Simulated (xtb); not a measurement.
xtb input (GFN2-xTB):

```bash
xtb mol.xyz --gfn 2 --sp --chrg 0 --uhf 2
```
mol.xyz:
```
4

B      0.58796144     0.28727838     0.11862470
Cl     1.39300782    -0.91100787    -0.88783579
Cl    -0.61998965    -0.34876974     1.46410158
Cl    -0.94594800     1.17528397    -0.61115541
```

Output:

```
-----------------------------------------------------------
     |                   =====================                   |
     |                           x T B                           |
     |                   =====================                   |
     |                         S. Grimme                         |
     |          Mulliken Center for Theoretical Chemistry        |
     |                    University of Bonn                     |
      -----------------------------------------------------------

   xtb is free software: you can redistribute it and/or modify it under
   the terms of the GNU Lesser General Public License as published by
   the Free Software Foundation, either version 3 of the License, or
   (at your option) any later version.

   xtb is distributed in the hope that it will be useful,
   but WITHOUT ANY WARRANTY; without even the implied warranty of
   MERCHANTABILITY or FITNESS FOR A PARTICULAR PURPOSE.  See the
   GNU Lesser General Public License for more details.

   Cite this work as:
   * C. Bannwarth, E. Caldeweyher, S. Ehlert, A. Hansen, P. Pracht,
     J. Seibert, S. Spicher, S. Grimme, WIREs Comput. Mol. Sci., 2020, 11,
     e01493. DOI: 10.1002/wcms.1493

   for GFN2-xTB:
   * C. Bannwarth, S. Ehlert and S. Grimme., J. Chem. Theory Comput., 2019,
     15, 1652-1671. DOI: 10.1021/acs.jctc.8b01176
   for GFN1-xTB:
   * S. Grimme, C. Bannwarth, P. Shushkov, J. Chem. Theory Comput., 2017,
     13, 1989-2009. DOI: 10.1021/acs.jctc.7b00118
   for GFN0-xTB:
   * P. Pracht, E. Caldeweyher, S. Ehlert, S. Grimme, ChemRxiv, 2019, preprint.
     DOI: 10.26434/chemrxiv.8326202.v1
   for GFN-FF:
   * S. Spicher and S. Grimme, Angew. Chem. Int. Ed., 2020, 59, 15665-15673.
     DOI: 10.1002/anie.202004239

   for ALPB and GBSA implicit solvation:
   * S. Ehlert, M. Stahn, S. Spicher, S. Grimme, J. Chem. Theory Comput.,
     2021, 17, 4250-4261. DOI: 10.1021/acs.jctc.1c00471

   for ddCOSMO and CPCM-X implicit solvation:
   * M. Stahn, S. Ehlert, S. Grimme, J. Phys. Chem. A,
     2023, XX, XXXX-XXXX. DOI: 10.1021/acs.jpca.3c04382

   for DFT-D4:
   * E. Caldeweyher, C. Bannwarth and S. Grimme, J. Chem. Phys., 2017,
     147, 034112. DOI: 10.1063/1.4993215
   * E. Caldeweyher, S. Ehlert, A. Hansen, H. Neugebauer, S. Spicher,
     C. Bannwarth and S. Grimme, J. Chem. Phys., 2019, 150, 154122.
     DOI: 10.1063/1.5090222
   * E. Caldeweyher, J.-M. Mewes, S. Ehlert and S. Grimme, Phys. Chem. Chem. Phys.
     2020, 22, 8499-8512. DOI: 10.1039/D0CP00502A

   for sTDA-xTB:
   * S. Grimme and C. Bannwarth, J. Chem. Phys., 2016, 145, 054103.
     DOI: 10.1063/1.4959605

   in the mass-spec context:
   * V. Asgeirsson, C. Bauer and S. Grimme, Chem. Sci., 2017, 8, 4879.
[...]
 oscillator strength :  0.58834E-04

 SCC (total)                   0 d,  0 h,  0 min,  0.008 sec
 SCC setup                      ...        0 min,  0.000 sec (  1.359%)
 Dispersion                     ...        0 min,  0.000 sec (  0.369%)
 classical contributions        ...        0 min,  0.000 sec (  0.390%)
 integral evaluation            ...        0 min,  0.001 sec ( 11.706%)
 iterations                     ...        0 min,  0.004 sec ( 47.473%)
 molecular gradient             ...        0 min,  0.001 sec ( 17.335%)
 printout                       ...        0 min,  0.002 sec ( 21.202%)

         :::::::::::::::::::::::::::::::::::::::::::::::::::::
         ::                     SUMMARY                     ::
         :::::::::::::::::::::::::::::::::::::::::::::::::::::
         :: total energy             -14.817311764432 Eh    ::
         :: gradient norm              0.012290465843 Eh/a0 ::
         :: HOMO-LUMO gap              4.893121868064 eV    ::
         ::.................................................::
         :: SCC energy               -14.824996057405 Eh    ::
         :: -> isotropic ES            0.024774055404 Eh    ::
         :: -> anisotropic ES         -0.000539871897 Eh    ::
         :: -> anisotropic XC         -0.000844564890 Eh    ::
         :: -> dispersion             -0.003263158123 Eh    ::
         :: repulsion energy           0.007684292973 Eh    ::
         :: add. restraining           0.000000000000 Eh    ::
         :: total charge               0.000000000002 e     ::
         :::::::::::::::::::::::::::::::::::::::::::::::::::::

           -------------------------------------------------
          |                Property Printout                |
           -------------------------------------------------

    * Orbital Energies and Occupations

         #    Occupation            Energy/Eh            Energy/eV
      -------------------------------------------------------------
         1        2.0000           -1.0882346             -29.6124
         2        2.0000           -1.0778501             -29.3298
         3        2.0000           -1.0620409             -28.8996
         4        2.0000           -0.5485652             -14.9272
         5        2.0000           -0.5103704             -13.8879
         6        2.0000           -0.5028414             -13.6830
Note: The following floating-point exceptions are signalling: IEEE_UNDERFLOW_FLAG IEEE_DENORMAL
normal termination of xtb
         7        2.0000           -0.4921545             -13.3922
         8        2.0000           -0.4766130             -12.9693
         9        2.0000           -0.4618796             -12.5684
        10        2.0000           -0.4491079             -12.2208
        11        1.9989           -0.4435613             -12.0699
        12        1.0011           -0.4305853             -11.7168
        13        1.0000           -0.3266246              -8.8879 (HOMO)
        14                         -0.1468057              -3.9948 (LUMO)
        15                         -0.1085068              -2.9526
        16                         -0.0601895              -1.6378
        17                         -0.0234671              -0.6386
        18                         -0.0232400              -0.6324
        19                         -0.0221642              -0.6031
        20                         -0.0219037              -0.5960
        21                         -0.0216519              -0.5892
        22                         -0.0216066              -0.5879
        23                         -0.0153837              -0.4186
        24                         -0.0145984              -0.3972
       ...                                ...                  ...
        31                          0.2520031               6.8574
      -------------------------------------------------------------
                  HL-Gap            0.1798189 Eh            4.8931 eV
             Fermi-level           -0.3368935 Eh           -9.1673 eV

     #   Z          covCN         q      C6AA      α(0)
     1   5 B        2.429     0.308    20.437     8.191
     2  17 Cl       0.863    -0.184   104.889    15.668
     3  17 Cl       1.385    -0.062   101.123    15.385
     4  17 Cl       1.385    -0.062   101.123    15.385

 Mol. C6AA /au·bohr⁶  :       1213.872793
 Mol. C8AA /au·bohr⁸  :      50350.403821
 Mol. α(0) /au        :         54.628157

Wiberg/Mayer (AO) data.
largest (>0.10) Wiberg bond orders for each atom

 ---------------------------------------------------------------------------
     #   Z sym  total        # sym  WBO       # sym  WBO       # sym  WBO
 ---------------------------------------------------------------------------
     1   5 B    2.556 --     2 Cl   1.104     3 Cl   0.726     4 Cl   0.726
     2  17 Cl   1.284 --     1 B    1.104
     3  17 Cl   1.208 --     1 B    0.726     4 Cl   0.392
     4  17 Cl   1.208 --     1 B    0.726     3 Cl   0.392
 ---------------------------------------------------------------------------

Topologies differ in total number of bonds
Writing topology from bond orders to xtbtopo.mol

molecular dipole:
                 x           y           z       tot (Debye)
 q only:        0.042       0.387       0.278
   full:       -0.323       0.056       0.092       0.865
molecular quadrupole (traceless):
                xx          xy          yy          xz          yz          zz
 q only:       -0.254       1.829       0.332       1.445      -0.332      -0.078
  q+dip:       -1.009       1.118       0.471       1.184      -0.783       0.538
   full:       -1.245       0.788       0.298       1.134      -1.587       0.947

           -------------------------------------------------
          | TOTAL ENERGY              -14.817311764432 Eh   |
          | GRADIENT NORM               0.012290465843 Eh/α |
          | HOMO-LUMO GAP               4.893121868064 eV   |
           -------------------------------------------------

------------------------------------------------------------------------
------------------------------------------------------------------------
 total:
 SCF:
```
